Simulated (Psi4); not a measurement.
# C2H4O2 (SMILES CC(=O)O): wB97M-V/6-311+G(d,p)

What is the vertical ionisation energy of C2H4O2 at wB97M-V/6-311+G**? 

Program for the calculation: Psi4 1.11.

1 further run of the same task is left out (it didn't finish).

**Experimental background.**

Acetic acid, CH₃COOH: gas-phase and matrix-isolation measurements

Gas-phase ¹H NMR gives both a property of the single molecule and the energetics of its pairing. In the monomer the OH proton resonates 3.76 ppm from the CH₃ protons, a difference obtained by extrapolating vapour data at 423 K to zero pressure [1]. A global fit to shifts measured between 25 and 100 °C gives, per mole of cyclic dimer formed, an enthalpy of −15.4 ± 0.5 kcal/mol and an entropy of −36.6 ± 1.5 cal/(mol K) at 1 atm; the fit is worse at lower temperature [1].

Earlier infrared, vapour-density and thermal-conductivity work, quoted in the same paper, puts the dimerisation enthalpy at about −15 kcal/mol [1], in agreement with the NMR result.

Infrared spectroscopy of acetic acid in solid xenon at 10 K shows a narrow band at 3535 cm⁻¹, assigned to the O–H stretch of isolated molecules, with DFT simulations aiding the band identification [2]. Anharmonicity places this fundamental below the harmonic frequency by roughly 200 cm⁻¹.

The vacuum-ultraviolet absorption spectrum of the gas has a band maximum near 148.5 nm, a value quoted from earlier work [2]. This is not an adiabatic excitation energy.

Gas-phase ion energetics, also quoted from earlier work, give a first ionisation energy of 10.62 ± 0.02 eV and a proton affinity of 783 ± 1 kJ/mol, the latter for protonation at the carbonyl oxygen [3].

Sources

[1] "Dimerization of Acetic Acid in the Gas Phase—NMR Experiments and Quantum-Chemical Calculations" (2020, doi:10.3390/molecules25092150)
[2] "UV-photoprocessing of acetic acid (CH3COOH)-bearing interstellar ice analogs" (2023, arXiv:2312.01845)
[3] "Proton affinities and ion enthalpies" (2017, doi:10.1177/1469066717728451)

The runs below aren't set against these values.

## 1. Starting point

C2H4O2 has 8 atoms, charge 0, and is taken as a singlet. As SMILES, `CC(=O)O`. Geometry: relaxed at PBE0-D4/def2-TZVP. This is one conformer, not always the lowest.

Bond lengths: C1–C2 1.495 Å, C2–O3 1.200 Å, C2–O4 1.346 Å, C1–H5 1.092 Å, C1–H6 1.092 Å, C1–H7 1.087 Å, O4–H8 0.968 Å. Angles: C1–C2–O3 126.0°, C1–C2–O4 111.6°, O3–C2–O4 122.4°, C2–C1–H5 109.8°, C2–C1–H6 109.8°, C2–C1–H7 109.6°, C2–O4–H8 106.4°, H5–C1–H6 107.3°, H5–C1–H7 110.2°, H6–C1–H7 110.2°.

## 2. A single-point energy at wB97M-V/6-311+G(d,p)

c2h4o2.json

```json
{
 "schema_name": "qcschema_input",
 "schema_version": 1,
 "molecule": {
  "schema_name": "qcschema_molecule",
  "schema_version": 2,
  "symbols": ["C", "C", "O", "O", "H", "H", "H", "H"],
  "geometry": [-0.02740103, 1.75763427, -0.4512666, 0.55274489, -0.89648607, 0.32578878, 2.59516089, -1.70245427, 0.89270662, -1.5352135, -2.35063033, 0.32465495, -0.85680182, 1.76594906, -2.34004786, -1.4206961, 2.57191726, 0.83355819, 1.69508433, 2.87502933, -0.42896783, -1.00287765, -4.02114822, 0.8431958],
  "molecular_charge": 0,
  "molecular_multiplicity": 1,
  "fix_symmetry": "c1",
  "fix_com": true,
  "fix_orientation": true
 },
 "driver": "energy",
 "model": {
  "method": "wb97m-v",
  "basis": "6-311+G**"
 },
 "keywords": {
  "reference": "rks",
  "puream": true,
  "e_convergence": 1e-09,
  "d_convergence": 1e-08,
  "scf_type": "pk",
  "dft_radial_points": 99,
  "dft_spherical_points": 590
 }
}
```

On the command line:

```sh
$ psi4 --qcschema c2h4o2.json -n 1 --memory 1600MB
```

stdout:

```text
[...]
  Running in c1 symmetry.
[...]
  Nuclear repulsion =  121.695256611981378
[...]
  Multiplicity = 1
[...]
  Nalpha       = 16
  Nbeta        = 16
[...]
    Number of basis functions: 112
[...]
   @RKS iter   1:  -228.84553519651945   -4.53898e-01   6.84462e-03 ADIIS/DIIS
[...]
   @RKS iter  12:  -229.07920093257653   -6.87805e-12   3.84978e-09 DIIS
[...]
    Orbital Energies [Eh]
    ---------------------
    Doubly Occupied:
       1A    -19.387022     2A    -19.330445     3A    -10.489398
       4A    -10.358779     5A     -1.253496     6A     -1.160108
       7A     -0.890648     8A     -0.735605     9A     -0.613735
      10A     -0.602778    11A     -0.593463    12A     -0.521381
      13A     -0.511285    14A     -0.503313    15A     -0.436818
      16A     -0.393055
[...]
  @RKS Final Energy:  -229.07920093257653
   => Energetics <=
    Nuclear Repulsion Energy =            121.6952566119813781
    One-Electron Energy =                -552.8381884592026836
    Two-Electron Energy =                 223.0010406126175155
    DFT Exchange-Correlation Energy =     -21.0656975255344072
    Empirical Dispersion Energy =           0.0000000000000000
    VV10 Nonlocal Energy =                  0.1283878275616490
    Total Energy =                       -229.0792009325765264
[...]
 Multipole Moments:
 ------------------------------------------------------------------------------------
     Multipole            Electronic (a.u.)      Nuclear  (a.u.)        Total (a.u.)
 ------------------------------------------------------------------------------------
 L = 1.  Multiply by 2.5417464519 to convert [e a0] to [Debye]
 Dipole X            :        -10.6693314           10.0463510           -0.6229804
 Dipole Y            :         24.3048180          -24.0660402            0.2387778
 Dipole Z            :         -8.0649633            7.8937639           -0.1711994
 Magnitude           :                                                    0.6887878
[...]
```

The result, in JSON:

```text
{
 "driver": "energy",
 "model": {
  "method": "wb97m-v",
  "basis": "6-311+G**"
 },
 "success": true,
 "return_result": -229.07920093257653,
 "properties": {
  "calcinfo_nbasis": 112,
  "calcinfo_nmo": 112,
  "calcinfo_nalpha": 16,
  "calcinfo_nbeta": 16,
  "calcinfo_natom": 8,
  "nuclear_repulsion_energy": 121.69525661198138,
  "return_energy": -229.07920093257653,
  "scf_one_electron_energy": -552.8381884592027,
  "scf_two_electron_energy": 223.00104061261752,
  "scf_vv10_energy": 0.12838782756164904,
  "scf_xc_energy": -21.065697525534407,
  "scf_dipole_moment": [-0.6229803963343112, 0.23877778446416187, -0.1711993791816715],
  "scf_total_energy": -229.07920093257653,
  "scf_iterations": 12
 }
}
```

Wall time 2.2 min (1 thread of Intel Xeon Platinum 8559C (Emerald Rapids), shared host); peak memory 0.83 GiB.

## 3. The doublet cation at the same level

job.inp

```
memory 1.6 GB

molecule system {
  1 2
  C
  C 1 1.495311
  O 2 1.200013 1 125.97899
  O 2 1.346453 3 122.41665 1 179.99408
  H 1 1.091629 2 109.76219 3 121.13797
  H 1 1.091581 5 107.28544 2 -119.21769
  H 1 1.086557 6 110.18397 5 119.95974
  H 4 0.967526 2 106.44626 3 -0.0013
  symmetry c1
}

set basis 6-311+G**
set reference uks
set puream true
set e_convergence 1e-09
set d_convergence 1e-08
set scf_type pk
set dft_radial_points 99
set dft_spherical_points 590
set maxiter 200

energy("wb97m-v")
```

On the command line:

```sh
$ psi4 job.inp job.out -n 1
```

job.out:

```text
[...]
  Running in c1 symmetry.
[...]
  Nuclear repulsion =  121.695241515313640
[...]
  Multiplicity = 2
[...]
  Nalpha       = 16
  Nbeta        = 15
[...]
    Number of basis functions: 112
[...]
   @UKS iter   1:  -228.54790485331259   -1.56268e-01   4.88186e-03 ADIIS/DIIS
[...]
   @UKS iter  16:  -228.67999003080411   -3.06954e-12   4.99595e-09 DIIS
[...]
   @S^2 Observed:                7.557873491E-01
[...]
    Orbital Energies [Eh]
    ---------------------
    Alpha Occupied:
       1A    -19.751126     2A    -19.678646     3A    -10.797998
       4A    -10.603522     5A     -1.600302     6A     -1.485629
       7A     -1.152743     8A     -1.006970     9A     -0.957804
      10A     -0.917260    11A     -0.897275    12A     -0.801025
      13A     -0.760949    14A     -0.760796    15A     -0.749609
      16A     -0.736706
    Alpha Virtual:
      17A     -0.202996    18A     -0.141853    19A     -0.101469
      20A     -0.082747    21A     -0.076356    22A     -0.061346
      23A     -0.045859    24A     -0.038364    25A     -0.017789
[...]
  @UKS Final Energy:  -228.67999003080411
   => Energetics <=
    Nuclear Repulsion Energy =            121.6952415153136400
    One-Electron Energy =                -543.3999392599206431
    Two-Electron Energy =                 213.7707392341637274
    DFT Exchange-Correlation Energy =     -20.8717703454516972
    Empirical Dispersion Energy =           0.0000000000000000
    VV10 Nonlocal Energy =                  0.1257388250908762
    Total Energy =                       -228.6799900308041060
[...]
 Multipole Moments:
 ------------------------------------------------------------------------------------
     Multipole            Electronic (a.u.)      Nuclear  (a.u.)        Total (a.u.)
 ------------------------------------------------------------------------------------
 L = 1.  Multiply by 2.5417464519 to convert [e a0] to [Debye]
 Dipole X            :          0.0000728           -0.0001474           -0.0000746
 Dipole Y            :         -0.7182439            0.7732165            0.0549726
 Dipole Z            :          3.5393168           -3.6841599           -0.1448431
 Magnitude           :                                                    0.1549242
[...]
```

It took 3.3 min on 1 thread of Intel Xeon Platinum 8559C (Emerald Rapids), shared host; peak memory 0.83 GiB.

## 4. What came out

At wB97M-V/6-311+G**:

```
                                          quantity          value
                      singlet C2H4O2: total energy  -229.07920 Eh
                     singlet C2H4O2: dipole moment         1.75 D
                       singlet C2H4O2: HOMO energy      -10.70 eV
                       singlet C2H4O2: LUMO energy        0.92 eV
                     singlet C2H4O2: HOMO–LUMO gap       11.61 eV
                      doublet cation: total energy  -228.67999 Eh
doublet cation: HOMO energy (highest over α and β)      -19.91 eV
 doublet cation: LUMO energy (lowest over α and β)      -11.01 eV
                              doublet cation: ⟨S²⟩          0.756
vertical ionisation energy (to the doublet cation)      10.863 eV
```

**Reading.** The vertical ionisation energy comes to 10.86 eV (251 kcal/mol). The negative HOMO energy of the first species, 10.70 eV, lies 0.17 eV below that difference.
